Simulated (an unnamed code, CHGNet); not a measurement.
**Antifluorite Mg2Si: properties by level of theory**

Reference values: formation enthalpy -0.269 eV/atom (measured, 298 K, copied from a table, unchecked, no zero-point or thermal correction; as tabulated in Wang et al. (2021), doi:10.1038/s41598-021-94550-5).

```csv
level (code),equilibrium lattice constant a (Å),formation enthalpy (eV/atom)
CHGNet 0.3.0,6.363,___
PBEsol (unnamed code),___,-0.157
rVV10 (unnamed code),6.360,-0.131
B3LYP (VWN-RPA form) (unnamed code),6.364,-0.269
PBE0 (unnamed code),___,-0.197
```

Task: What belongs in the gaps?

Result: 
- CHGNet 0.3.0, formation enthalpy (eV/atom): -0.057
- PBEsol (unnamed code), equilibrium lattice constant a (Å): 6.326
- PBE0 (unnamed code), equilibrium lattice constant a (Å): 6.333

Machine-learned potentials (CHGNet 0.3.0) are trained on DFT data: a solid inside that data is no test of them.

Caveats: the energies of CHGNet 0.3.0 can hold anion corrections fitted to measured formation enthalpies (CHGNet 0.3.0). The unnamed code's density-functional and Hartree–Fock values are scalar-relativistic unless marked +SOC, with PAW data made under PBE.

The computed numbers hold no vibrational or temperature effects.
